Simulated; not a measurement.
# BF₂ (quartet): wB97M-V, B2PLYP, RPA-PBE over vertical spin and charge gaps and displaced geometries, cc-pVDZ

How well do these functionals follow the top wave-function level for BF₂ (quartet) over vertical spin and charge gaps and displaced geometries?

Program: an electronic-structure code, Gaussian basis. Level of theory: cc-pVDZ, all electrons in the functionals, frozen cores in the correlation of double hybrids and RPA. These are calculated values, not measurements.

The runs, in order: wB97M-V, B2PLYP, RPA-PBE, at charge 0, quartet; charge 0, doublet; charge 0, sextet; charge 1, triplet; charge 1, quintet; displaced geometry v1; displaced geometry v2.

29 further runs of the same task are left out: 3 for a known fault of the program, 13 that didn't finish, 13 set aside as unsound or not needed.

### Step 1. What is computed

The geometry is a PBE0/def2-TZVP stationary point (not a proven minimum).

3 atoms, charge 0, spin multiplicity 4.

Atoms are counted from 1 here; the program's logs count them from 0.

Bond lengths: B1–F2 1.470 Å, B1–F3 1.470 Å. Angles: F2–B1–F3 82.4°.

No dispersion term is added; wB97M-V holds VV10 nonlocal correlation.

The geometry shown and the zero of energy belong to the point charge 0, quartet. The yardstick, UCCSD(T), and other wave-function levels (R restricted, U unrestricted, valence and pair active spaces) come from earlier runs.

### Step 2. wB97M-V, charge 0, quartet

File in.yaml:

```yaml
crystal:
  periodic: [false, false, false]
  atoms:
    - {symbol: B, position_ang: [0.000000, -0.860948, 0.000000]}
    - {symbol: F, position_ang: [0.000000, 0.244960, -0.967951]}
    - {symbol: F, position_ang: [0.000000, 0.244960, 0.967951]}
basis:
  gaussian: {orbitals: cc-pVDZ}
magnetization: {spin_polarized: true, initial_magnetization: 3}
hamiltonian: {xc: {name: wB97M-V}}
output: {forces: true, orbitals: {seedname: orbitals}}
```

Launch:

```bash
dft run in.yaml --threads 1 --pin off --events-out ev --progress --plain --max-ram 2393MiB
```

Output, shortened:

```text
Functional definition: wB97M-V
  name "wB97M-V"
  cite "Mardirossian & Head-Gordon, J. Chem. Phys. 144, 214110 (2016) doi:10.1063/1.4952647"
  cite "Becke, J. Chem. Phys. 107, 8554 (1997) doi:10.1063/1.475007"
  cite "Vydrov & Van Voorhis, J. Chem. Phys. 133, 244103 (2010) doi:10.1063/1.3521275"
  # Of w^i u^j: cxij and so on, Table III.
[...]
  gx(w, u) = 1 - cx + cx01*u + cx10*w
  gss(w, u) = css00 + css04*u^4 + css10*w + css20*w^2 + css43*w^4*u^3
  gos(w, u) = cos00 + cos10*w + (cos20 + cos21*u)*w^2 + (cos60 + cos61*u)*w^6
[...]
      + integral(e_c_pw_mod_opposite_spin*gos(b97_w_opposite, b97_u_opposite)) + vv10(b, c)
391 factors; integrals over basis functions are off by at most 4.4e-4 eV
90 factors; integrals over basis functions are off by at most 5.9e-6 eV
[...]
mean field -6101.15405856 eV, -224.2132761412 hartree, gradient 1.8e-5 eV, S^2 3.754611; 1 other end points of the search recorded, 0 dependent functions left out
[...]
reference -6101.15408323 eV, -224.2132770480 hartree; 13, 10 occupied and 29, 32 virtual orbitals, 391 factors
Total energy: -6101.15408323 eV, -224.2132770480 hartree
Atom 0 at     0.000000    -0.860948     0.000000 Å, force    -0.000000    -1.042166     0.000000 eV/Å
Atom 1 at     0.000000     0.244960    -0.967951 Å, force     0.000000     0.521083    -0.417989 eV/Å
Atom 2 at     0.000000     0.244960     0.967951 Å, force     0.000000     0.521083     0.417989 eV/Å
Dipole moment:    -0.000000     0.081813    -0.000000 e Å
```

It took 5 s on 1 thread of Arm Neoverse V1, shared host.

From the report: ⟨S²⟩ of the determinant 3.755 (pure quartet: 3.75).

### Step 3. wB97M-V, charge 0, doublet

Edit in.yaml of step 2 so:

```diff
@@ -8,4 +8,4 @@
   gaussian: {orbitals: cc-pVDZ}
-magnetization: {spin_polarized: true, initial_magnetization: 3}
+magnetization: {spin_polarized: true, initial_magnetization: 1}
 hamiltonian: {xc: {name: wB97M-V}}
-output: {forces: true, orbitals: {seedname: orbitals}}
+output: {orbitals: {seedname: orbitals}}
```

Launched as before.

Output, shortened:

```text
Functional definition: wB97M-V
  name "wB97M-V"
  cite "Mardirossian & Head-Gordon, J. Chem. Phys. 144, 214110 (2016) doi:10.1063/1.4952647"
  cite "Becke, J. Chem. Phys. 107, 8554 (1997) doi:10.1063/1.475007"
  cite "Vydrov & Van Voorhis, J. Chem. Phys. 133, 244103 (2010) doi:10.1063/1.3521275"
  # Of w^i u^j: cxij and so on, Table III.
[...]
  gx(w, u) = 1 - cx + cx01*u + cx10*w
  gss(w, u) = css00 + css04*u^4 + css10*w + css20*w^2 + css43*w^4*u^3
  gos(w, u) = cos00 + cos10*w + (cos20 + cos21*u)*w^2 + (cos60 + cos61*u)*w^6
[...]
      + integral(e_c_pw_mod_opposite_spin*gos(b97_w_opposite, b97_u_opposite)) + vv10(b, c)
391 factors; integrals over basis functions are off by at most 4.4e-4 eV
90 factors; integrals over basis functions are off by at most 5.9e-6 eV
[...]
mean field -6107.01415404 eV, -224.4286306782 hartree, gradient 4.3e-5 eV, S^2 0.751583; 0 other end points of the search recorded, 0 dependent functions left out
reference -6107.01417987 eV, -224.4286316272 hartree; 12, 11 occupied and 30, 31 virtual orbitals, 391 factors
Total energy: -6107.01417987 eV, -224.4286316272 hartree
```

Wall time 4.2 s (1 thread of Arm Neoverse V1, shared host).

From the report: ⟨S²⟩ of the determinant 0.752 (pure doublet: 0.75).

From charge 0, quartet: -565.4 kJ/mol.

### Step 4. wB97M-V, charge 0, sextet

Edit in.yaml of step 3 so:

```diff
@@ -8,3 +8,3 @@
   gaussian: {orbitals: cc-pVDZ}
-magnetization: {spin_polarized: true, initial_magnetization: 1}
+magnetization: {spin_polarized: true, initial_magnetization: 5}
 hamiltonian: {xc: {name: wB97M-V}}
```

The command is unchanged.

Output, shortened:

```text
Functional definition: wB97M-V
  name "wB97M-V"
  cite "Mardirossian & Head-Gordon, J. Chem. Phys. 144, 214110 (2016) doi:10.1063/1.4952647"
  cite "Becke, J. Chem. Phys. 107, 8554 (1997) doi:10.1063/1.475007"
  cite "Vydrov & Van Voorhis, J. Chem. Phys. 133, 244103 (2010) doi:10.1063/1.3521275"
  # Of w^i u^j: cxij and so on, Table III.
[...]
  gx(w, u) = 1 - cx + cx01*u + cx10*w
  gss(w, u) = css00 + css04*u^4 + css10*w + css20*w^2 + css43*w^4*u^3
  gos(w, u) = cos00 + cos10*w + (cos20 + cos21*u)*w^2 + (cos60 + cos61*u)*w^6
[...]
      + integral(e_c_pw_mod_opposite_spin*gos(b97_w_opposite, b97_u_opposite)) + vv10(b, c)
392 factors; integrals over basis functions are off by at most 4.4e-4 eV
90 factors; integrals over basis functions are off by at most 5.9e-6 eV
[...]
mean field -6088.97020560 eV, -223.7655278036 hartree, gradient 1.7e-6 eV, S^2 8.753771; 5 other end points of the search recorded, 0 dependent functions left out
reference -6088.97023109 eV, -223.7655287402 hartree; 14, 9 occupied and 28, 33 virtual orbitals, 392 factors
Total energy: -6088.97023109 eV, -223.7655287402 hartree
```

Run time: 24 s. Hardware: 1 thread of Arm Neoverse V1, shared host.

From the report: ⟨S²⟩ of the determinant 8.754 (pure sextet: 8.75).

From charge 0, quartet: +1175.6 kJ/mol.

### Step 5. wB97M-V, charge 1, triplet

Edit in.yaml of step 4 so:

```diff
@@ -8,3 +8,4 @@
   gaussian: {orbitals: cc-pVDZ}
-magnetization: {spin_polarized: true, initial_magnetization: 5}
+total_charge: 1
+magnetization: {spin_polarized: true, initial_magnetization: 2}
 hamiltonian: {xc: {name: wB97M-V}}
```

Launched as before.

Output, shortened:

```text
Functional definition: wB97M-V
  name "wB97M-V"
  cite "Mardirossian & Head-Gordon, J. Chem. Phys. 144, 214110 (2016) doi:10.1063/1.4952647"
  cite "Becke, J. Chem. Phys. 107, 8554 (1997) doi:10.1063/1.475007"
  cite "Vydrov & Van Voorhis, J. Chem. Phys. 133, 244103 (2010) doi:10.1063/1.3521275"
  # Of w^i u^j: cxij and so on, Table III.
[...]
  gx(w, u) = 1 - cx + cx01*u + cx10*w
  gss(w, u) = css00 + css04*u^4 + css10*w + css20*w^2 + css43*w^4*u^3
  gos(w, u) = cos00 + cos10*w + (cos20 + cos21*u)*w^2 + (cos60 + cos61*u)*w^6
[...]
      + integral(e_c_pw_mod_opposite_spin*gos(b97_w_opposite, b97_u_opposite)) + vv10(b, c)
391 factors; integrals over basis functions are off by at most 4.4e-4 eV
90 factors; integrals over basis functions are off by at most 5.9e-6 eV
[...]
mean field -6093.95549890 eV, -223.9487339533 hartree, gradient 2.3e-5 eV, S^2 2.005021; 1 other end points of the search recorded, 0 dependent functions left out
reference -6093.95552159 eV, -223.9487347871 hartree; 12, 10 occupied and 30, 32 virtual orbitals, 391 factors
Total energy: -6093.95552159 eV, -223.9487347871 hartree
```

It took 4.9 s on 1 thread of Arm Neoverse V1, shared host.

From the report: ⟨S²⟩ of the determinant 2.005 (pure triplet: 2.00).

From charge 0, quartet: +694.6 kJ/mol.

### Step 6. wB97M-V, charge 1, quintet

Edit in.yaml of step 5 so:

```diff
@@ -9,4 +9,4 @@
 total_charge: 1
-magnetization: {spin_polarized: true, initial_magnetization: 2}
+magnetization: {spin_polarized: true, initial_magnetization: 4}
 hamiltonian: {xc: {name: wB97M-V}}
-output: {orbitals: {seedname: orbitals}}
+output: {forces: true, orbitals: {seedname: orbitals}}
```

The command is unchanged.

Output, shortened:

```text
Functional definition: wB97M-V
  name "wB97M-V"
  cite "Mardirossian & Head-Gordon, J. Chem. Phys. 144, 214110 (2016) doi:10.1063/1.4952647"
  cite "Becke, J. Chem. Phys. 107, 8554 (1997) doi:10.1063/1.475007"
  cite "Vydrov & Van Voorhis, J. Chem. Phys. 133, 244103 (2010) doi:10.1063/1.3521275"
  # Of w^i u^j: cxij and so on, Table III.
[...]
  gx(w, u) = 1 - cx + cx01*u + cx10*w
  gss(w, u) = css00 + css04*u^4 + css10*w + css20*w^2 + css43*w^4*u^3
  gos(w, u) = cos00 + cos10*w + (cos20 + cos21*u)*w^2 + (cos60 + cos61*u)*w^6
[...]
      + integral(e_c_pw_mod_opposite_spin*gos(b97_w_opposite, b97_u_opposite)) + vv10(b, c)
391 factors; integrals over basis functions are off by at most 4.4e-4 eV
90 factors; integrals over basis functions are off by at most 5.9e-6 eV
[...]
mean field -6085.11504236 eV, -223.6238531676 hartree, gradient 4.9e-8 eV, S^2 6.003793; 5 other end points of the search recorded, 0 dependent functions left out
[...]
reference -6085.11506679 eV, -223.6238540653 hartree; 13, 9 occupied and 29, 33 virtual orbitals, 391 factors
WARN: the results are in doubt because the forces break the atoms' symmetry
Total energy: -6085.11506679 eV, -223.6238540653 hartree
Atom 0 at     0.000000    -0.860948     0.000000 Å, force     0.000000    -5.623476    -0.985827 eV/Å
Atom 1 at     0.000000     0.244960    -0.967951 Å, force     0.000000     2.248572    -2.951365 eV/Å
Atom 2 at     0.000000     0.244960     0.967951 Å, force     0.000000     3.374903     3.937191 eV/Å
Dipole moment:    -0.000000     0.017518     0.059664 e Å
In doubt: the forces break the atoms' symmetry
```

Wall time 27 s (1 thread of Arm Neoverse V1, shared host).

From the report: ⟨S²⟩ of the determinant 6.004 (pure quintet: 6.00). The program marks this result as in doubt; its last lines say why.

From charge 0, quartet: +1547.5 kJ/mol.

### Step 7. wB97M-V, displaced geometry v1

File in.yaml:

```yaml
crystal:
  periodic: [false, false, false]
  atoms:
    - {symbol: B, position_ang: [-0.018021, -0.871467, 0.025270]}
    - {symbol: F, position_ang: [-0.018855, 0.218298, -0.953834]}
    - {symbol: F, position_ang: [0.029109, 0.277608, 0.939455]}
basis:
  gaussian: {orbitals: cc-pVDZ}
magnetization: {spin_polarized: true, initial_magnetization: 3}
hamiltonian: {xc: {name: wB97M-V}}
output: {orbitals: {seedname: orbitals}}
```

Same command.

Output, shortened:

```text
Functional definition: wB97M-V
  name "wB97M-V"
  cite "Mardirossian & Head-Gordon, J. Chem. Phys. 144, 214110 (2016) doi:10.1063/1.4952647"
  cite "Becke, J. Chem. Phys. 107, 8554 (1997) doi:10.1063/1.475007"
  cite "Vydrov & Van Voorhis, J. Chem. Phys. 133, 244103 (2010) doi:10.1063/1.3521275"
  # Of w^i u^j: cxij and so on, Table III.
[...]
  gx(w, u) = 1 - cx + cx01*u + cx10*w
  gss(w, u) = css00 + css04*u^4 + css10*w + css20*w^2 + css43*w^4*u^3
  gos(w, u) = cos00 + cos10*w + (cos20 + cos21*u)*w^2 + (cos60 + cos61*u)*w^6
[...]
      + integral(e_c_pw_mod_opposite_spin*gos(b97_w_opposite, b97_u_opposite)) + vv10(b, c)
392 factors; integrals over basis functions are off by at most 4.5e-4 eV
90 factors; integrals over basis functions are off by at most 6.0e-6 eV
[...]
mean field -6101.14354884 eV, -224.2128899161 hartree, gradient 1.9e-5 eV, S^2 3.754421; 1 other end points of the search recorded, 0 dependent functions left out
reference -6101.14357345 eV, -224.2128908208 hartree; 13, 10 occupied and 29, 32 virtual orbitals, 392 factors
Total energy: -6101.14357345 eV, -224.2128908208 hartree
```

Wall time 4.7 s (1 thread of Arm Neoverse V1, shared host).

From the report: ⟨S²⟩ of the determinant 3.754 (pure quartet: 3.75).

From charge 0, quartet: +1.0 kJ/mol.

### Step 8. wB97M-V, displaced geometry v2

File in.yaml:

```yaml
crystal:
  periodic: [false, false, false]
  atoms:
    - {symbol: B, position_ang: [0.098530, -0.854846, -0.005842]}
    - {symbol: F, position_ang: [-0.066344, 0.259436, -0.962199]}
    - {symbol: F, position_ang: [0.010276, 0.227012, 0.965523]}
basis:
  gaussian: {orbitals: cc-pVDZ}
magnetization: {spin_polarized: true, initial_magnetization: 3}
hamiltonian: {xc: {name: wB97M-V}}
output: {orbitals: {seedname: orbitals}}
```

The command is unchanged.

Output, shortened:

```text
Functional definition: wB97M-V
  name "wB97M-V"
  cite "Mardirossian & Head-Gordon, J. Chem. Phys. 144, 214110 (2016) doi:10.1063/1.4952647"
  cite "Becke, J. Chem. Phys. 107, 8554 (1997) doi:10.1063/1.475007"
  cite "Vydrov & Van Voorhis, J. Chem. Phys. 133, 244103 (2010) doi:10.1063/1.3521275"
  # Of w^i u^j: cxij and so on, Table III.
[...]
  gx(w, u) = 1 - cx + cx01*u + cx10*w
  gss(w, u) = css00 + css04*u^4 + css10*w + css20*w^2 + css43*w^4*u^3
  gos(w, u) = cos00 + cos10*w + (cos20 + cos21*u)*w^2 + (cos60 + cos61*u)*w^6
[...]
      + integral(e_c_pw_mod_opposite_spin*gos(b97_w_opposite, b97_u_opposite)) + vv10(b, c)
391 factors; integrals over basis functions are off by at most 4.5e-4 eV
90 factors; integrals over basis functions are off by at most 5.9e-6 eV
[...]
mean field -6101.14926025 eV, -224.2130998067 hartree, gradient 5.7e-5 eV, S^2 3.754573; 1 other end points of the search recorded, 0 dependent functions left out
reference -6101.14928493 eV, -224.2131007135 hartree; 13, 10 occupied and 29, 32 virtual orbitals, 391 factors
Total energy: -6101.14928493 eV, -224.2131007135 hartree
```

Run time: 4.4 s. Hardware: 1 thread of Arm Neoverse V1, shared host.

From the report: ⟨S²⟩ of the determinant 3.755 (pure quartet: 3.75).

From charge 0, quartet: +0.5 kJ/mol.

### Step 9. B2PLYP, charge 0, quartet

File in.yaml:

```yaml
crystal:
  periodic: [false, false, false]
  atoms:
    - {symbol: B, position_ang: [0.000000, -0.860948, 0.000000]}
    - {symbol: F, position_ang: [0.000000, 0.244960, -0.967951]}
    - {symbol: F, position_ang: [0.000000, 0.244960, 0.967951]}
basis:
  gaussian: {orbitals: cc-pVDZ}
magnetization: {spin_polarized: true, initial_magnetization: 3}
hamiltonian: {xc: {name: B2PLYP}}
correlation: {electrons: outside_noble_gas}
```

Same command.

Output, shortened:

```text
Functional definition: B2PLYP
  name "B2PLYP"
  cite "Grimme, J. Chem. Phys. 124, 034108 (2006) doi:10.1063/1.2148954"
  cite "Becke, Phys. Rev. A 38, 3098 (1988) doi:10.1103/PhysRevA.38.3098"
  cite "Lee, Yang & Parr, Phys. Rev. B 37, 785 (1988) doi:10.1103/PhysRevB.37.785"
[...]
391 factors; integrals over basis functions are off by at most 4.4e-4 eV
[...]
mean field -6094.58668414 eV, -223.9719295829 hartree, gradient 1.4e-6 eV, S^2 3.761812; 2 other end points of the search recorded, 0 dependent functions left out
3 core orbitals not correlated: weight in the atoms' cores, before any rotation towards them, 1.000 or more for the frozen orbitals, at most 0.000 for the correlated occupied ones
reference -6094.58678378 eV, -223.9719332445 hartree; 10, 7 occupied and 29, 32 virtual orbitals, 391 factors
second order -13.68771654 eV of doubles, -0.00000000 eV of singles
Total energy: -6098.28246724 eV, -224.1077471069 hartree
```

It took 1.7 s on 1 thread of Arm Neoverse V1, shared host.

From the report: ⟨S²⟩ of the determinant 3.762 (pure quartet: 3.75).

### Step 10. B2PLYP, charge 0, doublet

Edit in.yaml of step 9 so:

```diff
@@ -8,3 +8,3 @@
   gaussian: {orbitals: cc-pVDZ}
-magnetization: {spin_polarized: true, initial_magnetization: 3}
+magnetization: {spin_polarized: true, initial_magnetization: 1}
 hamiltonian: {xc: {name: B2PLYP}}
```

Launched as before.

Output, shortened:

```text
Functional definition: B2PLYP
  name "B2PLYP"
  cite "Grimme, J. Chem. Phys. 124, 034108 (2006) doi:10.1063/1.2148954"
  cite "Becke, Phys. Rev. A 38, 3098 (1988) doi:10.1103/PhysRevA.38.3098"
  cite "Lee, Yang & Parr, Phys. Rev. B 37, 785 (1988) doi:10.1103/PhysRevB.37.785"
[...]
391 factors; integrals over basis functions are off by at most 4.4e-4 eV
[...]
mean field -6100.04630410 eV, -224.1725669157 hartree, gradient 1.4e-6 eV, S^2 0.752283; 0 other end points of the search recorded, 0 dependent functions left out
3 core orbitals not correlated: weight in the atoms' cores, before any rotation towards them, 1.000 or more for the frozen orbitals, at most 0.000 for the correlated occupied ones
reference -6100.04640198 eV, -224.1725705128 hartree; 9, 8 occupied and 30, 31 virtual orbitals, 391 factors
second order -14.64179204 eV of doubles, -0.00000000 eV of singles
Total energy: -6103.99968583 eV, -224.3178510146 hartree
```

Wall time 1.2 s (1 thread of Arm Neoverse V1, shared host).

From the report: ⟨S²⟩ of the determinant 0.752 (pure doublet: 0.75).

From charge 0, quartet: -551.6 kJ/mol.

### Step 11. B2PLYP, charge 0, sextet

Edit in.yaml of step 10 so:

```diff
@@ -8,3 +8,3 @@
   gaussian: {orbitals: cc-pVDZ}
-magnetization: {spin_polarized: true, initial_magnetization: 1}
+magnetization: {spin_polarized: true, initial_magnetization: 5}
 hamiltonian: {xc: {name: B2PLYP}}
```

Launched as before.

Output, shortened:

```text
Functional definition: B2PLYP
  name "B2PLYP"
  cite "Grimme, J. Chem. Phys. 124, 034108 (2006) doi:10.1063/1.2148954"
  cite "Becke, Phys. Rev. A 38, 3098 (1988) doi:10.1103/PhysRevA.38.3098"
  cite "Lee, Yang & Parr, Phys. Rev. B 37, 785 (1988) doi:10.1103/PhysRevB.37.785"
[...]
392 factors; integrals over basis functions are off by at most 4.4e-4 eV
[...]
mean field -6083.23265673 eV, -223.5546767717 hartree, gradient 4.5e-8 eV, S^2 8.755746; 6 other end points of the search recorded, 0 dependent functions left out
3 core orbitals not correlated: weight in the atoms' cores, before any rotation towards them, 1.000 or more for the frozen orbitals, at most 0.000 for the correlated occupied ones
reference -6083.23276616 eV, -223.5546807930 hartree; 11, 6 occupied and 28, 33 virtual orbitals, 392 factors
second order -10.46674019 eV of doubles, -0.00000000 eV of singles
Total energy: -6086.05878601 eV, -223.6585351071 hartree
```

Wall time 6.5 s (1 thread of Arm Neoverse V1, shared host).

From the report: ⟨S²⟩ of the determinant 8.756 (pure sextet: 8.75).

From charge 0, quartet: +1179.4 kJ/mol.

### Step 12. B2PLYP, charge 1, triplet

Edit in.yaml of step 11 so:

```diff
@@ -8,3 +8,4 @@
   gaussian: {orbitals: cc-pVDZ}
-magnetization: {spin_polarized: true, initial_magnetization: 5}
+total_charge: 1
+magnetization: {spin_polarized: true, initial_magnetization: 2}
 hamiltonian: {xc: {name: B2PLYP}}
```

Launched as before.

Output, shortened:

```text
Functional definition: B2PLYP
  name "B2PLYP"
  cite "Grimme, J. Chem. Phys. 124, 034108 (2006) doi:10.1063/1.2148954"
  cite "Becke, Phys. Rev. A 38, 3098 (1988) doi:10.1103/PhysRevA.38.3098"
  cite "Lee, Yang & Parr, Phys. Rev. B 37, 785 (1988) doi:10.1103/PhysRevB.37.785"
[...]
391 factors; integrals over basis functions are off by at most 4.4e-4 eV
[...]
mean field -6087.15837968 eV, -223.6989444291 hartree, gradient 8.6e-6 eV, S^2 2.012937; 2 other end points of the search recorded, 0 dependent functions left out
3 core orbitals not correlated: weight in the atoms' cores, before any rotation towards them, 1.000 or more for the frozen orbitals, at most 0.000 for the correlated occupied ones
reference -6087.15846437 eV, -223.6989475413 hartree; 9, 7 occupied and 30, 32 virtual orbitals, 391 factors
second order -14.25983023 eV of doubles, -0.00000000 eV of singles
Total energy: -6091.00861853 eV, -223.8404380970 hartree
```

Run time: 1.6 s. Hardware: 1 thread of Arm Neoverse V1, shared host.

From the report: ⟨S²⟩ of the determinant 2.013 (pure triplet: 2.00).

From charge 0, quartet: +701.8 kJ/mol.

### Step 13. B2PLYP, charge 1, quintet

Edit in.yaml of step 12 so:

```diff
@@ -9,3 +9,3 @@
 total_charge: 1
-magnetization: {spin_polarized: true, initial_magnetization: 2}
+magnetization: {spin_polarized: true, initial_magnetization: 4}
 hamiltonian: {xc: {name: B2PLYP}}
```

Launched as before.

Output, shortened:

```text
Functional definition: B2PLYP
  name "B2PLYP"
  cite "Grimme, J. Chem. Phys. 124, 034108 (2006) doi:10.1063/1.2148954"
  cite "Becke, Phys. Rev. A 38, 3098 (1988) doi:10.1103/PhysRevA.38.3098"
  cite "Lee, Yang & Parr, Phys. Rev. B 37, 785 (1988) doi:10.1103/PhysRevB.37.785"
[...]
391 factors; integrals over basis functions are off by at most 4.4e-4 eV
[...]
mean field -6079.52321319 eV, -223.4183572361 hartree, gradient 1.0e-7 eV, S^2 6.005547; 6 other end points of the search recorded, 0 dependent functions left out
3 core orbitals not correlated: weight in the atoms' cores, before any rotation towards them, 1.000 or more for the frozen orbitals, at most 0.000 for the correlated occupied ones
reference -6079.52330832 eV, -223.4183607318 hartree; 10, 6 occupied and 29, 33 virtual orbitals, 391 factors
second order -10.21881319 eV of doubles, -0.00000000 eV of singles
Total energy: -6082.28238788 eV, -223.5197550355 hartree
```

Wall time 6 s (1 thread of Arm Neoverse V1, shared host).

From the report: ⟨S²⟩ of the determinant 6.006 (pure quintet: 6.00).

From charge 0, quartet: +1543.8 kJ/mol.

(Continued in part 2 of 2.)
